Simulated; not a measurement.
In PBEsol (plane waves, PAW), LaAlO3 in the trigonal phase (R-3c; La on 6a, Al on 6b, O on 18e) relaxes to a = 5.353 Å, c = 13.049 Å. Al has 6 nearest neighbours from 1.90 Å (octahedral). Its formation energy from the elements is -3.36 eV/atom, with no fitted shifts.

The Kohn–Sham gap is 3.94 eV (smallest direct gap 3.97 eV). The valence maximum lies at F and the conduction minimum at Γ. The screened hybrid HSE06 puts the gap at 5.51 eV. Gap from PBEsol with spin–orbit coupling: 3.93 eV. The hole mass is 1.0, 1.3, 6.9 mₑ (principal values).

The bulk modulus is 1950 kbar. Perturbation theory gives ε∞ = 4.81 (xx = yy), 4.73 (zz). Letting the ions move raises it to ε0 = 25.5 (xx = yy), 30.4 (zz). Born charges are La +4.42, Al +2.94, O -2.45 e. Without the LO–TO term the highest mode at Γ lies at 752 cm^-1.

Measured, for comparison: a (Å) 5.360 [0 K or low temperature; 4 K; as given in arXiv:2109.13345] against 5.353; c (Å) 13.086 [0 K or low temperature; 4 K; as given in arXiv:2109.13345] against 13.049; ε∞ 4.00 [temperature not stated; as given in Jiangang He, Cesare Franchini, Journal of Physics Condensed Matter (2017), arXiv:1706.08159] against 4.78. The calculation is for a static lattice.

Symmetry was held in the PBEsol relaxation; of distortions, only those at the zone centre were tested. The references are the lowest solids computed at this level, not always the standard phases (solids in place of the gases). Scalar-relativistic: spin–orbit coupling is off unless named, which matters more the heavier the elements.

Potentials: the later of the program's two PAW sets.
